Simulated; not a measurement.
CsI (CsCl type, space group No. 221), DFT-r²SCAN with PAW potentials, all energies at zero smearing, with the estimated change up to a 700 eV cutoff added, with one set of potentials and settings (totals compare only within such a set). Cell of 2 atoms (1 Cs, 1 I): -13217.509 eV.

```tsv
element	reference phase	E (eV/atom)
Cs	Im-3m, 1 atoms in the cell	-5685.9274
I	Cmce, 4 atoms in the cell	-7528.0245
```

Formation energy per atom, worked out: (-13217.509 − 1×(-5685.9274) − 1×(-7528.0245))/2 = -1.779 eV/atom (-172 kJ per mol of atoms), at 0 K, without zero-point energy or fitted corrections.

Measured, for comparison: ΔH_f (eV/atom) -1.80 [room temperature; 298 K; as given in Amanda Wang, Ryan Kingsbury, Matthew McDermott et al., Scientific Reports (2021), doi:10.1038/s41598-021-94550-5] against -1.78. The calculation is for a static lattice.

Space group Pm-3m (CsCl type). The r²SCAN relaxation kept the symmetry of its start. The references are the lowest solids computed at this level, not always the standard phases. Spin–orbit coupling is left out wherever it is not named.

Potentials: the later of the program's two PAW sets.
